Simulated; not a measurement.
# The cluster Ag2O: single points with varied inputs

How do the results and run time of the cluster Ag2O respond when the settings are drawn wide?

Computed with an electronic-structure code, Gaussian basis. Level: the settings change from run to run.

4 further runs of the same task are left out: 4 set aside as unsound or not needed. Runs told in other sessions of the task aren't counted.

**1. The geometry**

An earlier PBE0-D4 in a triple-zeta def2 set relaxation fixed the geometry. Ag takes a core potential in def2 sets; no spin-orbit term is included.

3 atoms, charge 0, spin multiplicity 1.

Atoms are counted from 1 here; the program's logs count them from 0.

Bond lengths: Ag1–O3 1.996 Å, Ag2–O3 1.996 Å. Angles: Ag1–O3–Ag2 98.1°.

**2. wPBEh/def2-SVPD**

This run has unrestricted orbitals.

Contents of in.yaml:

```yaml
crystal:
  periodic: [false, false, false]
  atoms:
    - {symbol: Ag, position_ang: [-1.466643, -0.281328, -0.484118]}
    - {symbol: Ag, position_ang: [0.950315, 0.448792, 1.166213]}
    - {symbol: O, position_ang: [0.516328, -0.167463, -0.682095]}
basis:
  gaussian: {orbitals: def2-SVPD}
magnetization: {spin_polarized: true, initial_magnetization: 0}
hamiltonian: {xc: {name: wPBEh}}
output: {forces: true}
```

The run is started by

```bash
$ dft run in.yaml --threads 4 --pin off --events-out ev --progress --plain --max-ram 3916MiB
```

What it wrote:

```text
Functional definition: wPBEh
  name "wPBEh"
  cite "Heyd, Scuseria & Ernzerhof, J. Chem. Phys. 118, 8207 (2003) doi:10.1063/1.1564060"
  cite "Krukau, Vydrov, Izmaylov & Scuseria, J. Chem. Phys. 125, 224106 (2006) doi:10.1063/1.2404663"
  cite "Heyd & Scuseria, J. Chem. Phys. 120, 7274 (2004) doi:10.1063/1.1668634"
  cite "Ernzerhof & Perdew, J. Chem. Phys. 109, 3313 (1998) doi:10.1063/1.476928"
  cite "Perdew, Burke & Ernzerhof, Phys. Rev. Lett. 77, 3865 (1996) doi:10.1103/PhysRevLett.77.3865"
  parent pbe
  parameter a = 0.25
  parameter omega = 0.11/bohr
  exchange = wpbe_x - a*pbe_x_sr(omega) + a*exact_x_sr(omega)
  correlation = pbe_c
889 factors; integrals over basis functions are off by at most 4.4e-4 eV
71 factors; integrals over basis functions are off by at most 1.1e-5 eV
mean field evaluation 1: about -10026.0639 eV, gradient 5.4e1 eV
mean field evaluation 2: about -9826.8404 eV, gradient 1.5e2 eV
mean field evaluation 4: about -10037.9463 eV, gradient 1.6e1 eV
mean field evaluation 8: about -10039.0188 eV, gradient 9.8e-1 eV
mean field evaluation 16: about -10039.1521 eV, gradient 6.8e-4 eV
mean field evaluation 32: about -10038.8747 eV, gradient 1.6e0 eV
mean field -10039.15212314 eV, -368.9320357437 hartree, gradient 4.0e-6 eV, S^2 0.000000; 3 other end points of the search recorded, 0 dependent functions left out
the calculation of the forces begins
reference -10039.15216801 eV, -368.9320373926 hartree; 23, 23 occupied and 68, 68 virtual orbitals, 889 factors
Total energy: -10039.15216801 eV, -368.9320373926 hartree
Atom 0 at    -1.466643    -0.281328    -0.484118 Å, force    -0.177961    -0.015794    -0.000067 eV/Å
Atom 1 at     0.950315     0.448792     1.166213 Å, force     0.056733     0.055085     0.160129 eV/Å
Atom 2 at     0.516328    -0.167463    -0.682095 Å, force     0.121228    -0.039291    -0.160062 eV/Å
Dipole moment:    -0.541015     0.175471     0.714711 e Å
```

It took 3.4 s on 4 threads of Arm Neoverse V1, shared host.

Largest force 0.205 eV/Å, dipole 4.39 D, ⟨S²⟩ 0.000.

**3. SVWN5/def2-TZVP**

This run has charge -1, multiplicity 2, atoms shaken by 0.08 Å.

Contents of in.yaml:

```yaml
crystal:
  periodic: [false, false, false]
  atoms:
    - {symbol: Ag, position_ang: [-1.498589, -0.146918, -0.322096]}
    - {symbol: Ag, position_ang: [1.013137, 0.428845, 1.130521]}
    - {symbol: O, position_ang: [0.425530, -0.123527, -0.608507]}
basis:
  gaussian: {orbitals: def2-TZVP}
total_charge: -1
magnetization: {spin_polarized: true, initial_magnetization: 1}
hamiltonian: {xc: {name: SVWN5}}
scf: {omitted_lower_state_checks: [starts]}
```

Launched as before.

What it wrote:

```text
Functional definition: SVWN5
  name "SVWN5"
  cite "Dirac, Proc. Camb. Phil. Soc. 26, 376 (1930) doi:10.1017/S0305004100016108"
  cite "Slater, Phys. Rev. 81, 385 (1951) doi:10.1103/PhysRev.81.385"
  cite "Vosko, Wilk & Nusair, Can. J. Phys. 58, 1200 (1980) doi:10.1139/p80-159"
  exchange = slater_x
  correlation = vwn5_c
these checks for a lower state are left out or cut short: starts
857 factors; their error is unknown
mean field evaluation 1: about -10014.2128 eV, gradient 4.3e1 eV
mean field evaluation 2: about -9894.9422 eV, gradient 1.5e2 eV
mean field evaluation 4: about -10018.2656 eV, gradient 1.9e1 eV
mean field evaluation 8: about -10019.7944 eV, gradient 3.9e0 eV
mean field evaluation 16: about -10019.8741 eV, gradient 1.3e-3 eV
mean field -10019.87412102 eV, -368.2235822329 hartree, gradient 2.9e-5 eV, S^2 0.752226; 0 other end points of the search recorded, 0 dependent functions left out
reference -10019.87415166 eV, -368.2235833590 hartree; 24, 23 occupied and 87, 88 virtual orbitals, 857 factors
Total energy: -10019.87415166 eV, -368.2235833590 hartree
Checks for a lower state left out: starts
```

It took 0.75 s on 4 threads of Arm Neoverse V1, shared host.

⟨S²⟩ 0.752.

**4. B3LYP5/def2-TZVPD**

Contents of in.yaml:

```yaml
crystal:
  periodic: [false, false, false]
  atoms:
    - {symbol: Ag, position_ang: [-1.466643, -0.281328, -0.484118]}
    - {symbol: Ag, position_ang: [0.950315, 0.448792, 1.166213]}
    - {symbol: O, position_ang: [0.516328, -0.167463, -0.682095]}
basis:
  gaussian: {orbitals: def2-TZVPD}
hamiltonian: {xc: {name: B3LYP5}}
scf: {omitted_lower_state_checks: [starts]}
output: {forces: true}
```

Same command.

What it wrote (excerpt; [...] marks lines left out):

```text
Functional definition: B3LYP5
  name "B3LYP5"
  cite "Stephens, Devlin, Chabalowski & Frisch, J. Phys. Chem. 98, 11623 (1994) doi:10.1021/j100096a001"
  cite "Becke, Phys. Rev. A 38, 3098 (1988) doi:10.1103/PhysRevA.38.3098"
  cite "Lee, Yang & Parr, Phys. Rev. B 37, 785 (1988) doi:10.1103/PhysRevB.37.785"
  cite "Vosko, Wilk & Nusair, Can. J. Phys. 58, 1200 (1980) doi:10.1139/p80-159"
[...]
900 factors; their error is unknown
[...]
mean field -10044.20684537 eV, -369.1177933593 hartree, gradient 9.5e-6 eV, S^2 0.000000; 0 other end points of the search recorded, 0 dependent functions left out
[...]
reference -10044.20705787 eV, -369.1178011687 hartree; 23, 23 occupied and 97, 97 virtual orbitals, 900 factors
Total energy: -10044.20705787 eV, -369.1178011687 hartree
Atom 0 at    -1.466643    -0.281328    -0.484118 Å, force    -0.289674    -0.034437    -0.028032 eV/Å
Atom 1 at     0.950315     0.448792     1.166213 Å, force     0.120226     0.089369     0.251799 eV/Å
Atom 2 at     0.516328    -0.167463    -0.682095 Å, force     0.169449    -0.054932    -0.223766 eV/Å
Dipole moment:    -0.503526     0.163312     0.665187 e Å
Checks for a lower state left out: starts
```

It took 1.4 s on 4 threads of Arm Neoverse V1, shared host.

Largest force 0.293 eV/Å, dipole 4.08 D.

**5. The runs in one table**

| level | charge | multiplicity | geometry | functions | energy (eV) | time |
| --- | --- | --- | --- | --- | --- | --- |
| wPBEh/def2-SVPD | 0 | 1 | relaxed | 91 | -10039.152 | 3.4 s |
| SVWN5/def2-TZVP | -1 | 2 | shaken | 111 | -10019.874 | 0.75 s |
| B3LYP5/def2-TZVPD | 0 | 1 | relaxed | 120 | -10044.207 | 1.4 s |

**6. Summary of results**

| quantity | value |
| --- | --- |
| runs | 3 |
| quickest | SVWN5/def2-TZVP, 0.75 s |
| slowest | wPBEh/def2-SVPD, 3.4 s |
| spread of total energies, same state and geometry | 5.1 eV |
| dipole, same state and geometry | 4.08 to 4.39 D |

Run time spans a factor of 4, from SVWN5/def2-TZVP to wPBEh/def2-SVPD. The jobs differ in tasks and options as well as level. Total energies at one charge and spin differ by 5 eV between levels, so only differences within one level mean anything. At the PBE0-D4/def2-TZVP geometry and in the same state, the sound runs without point charges leave forces up to 0.29 eV/Å (B3LYP5/def2-TZVPD).
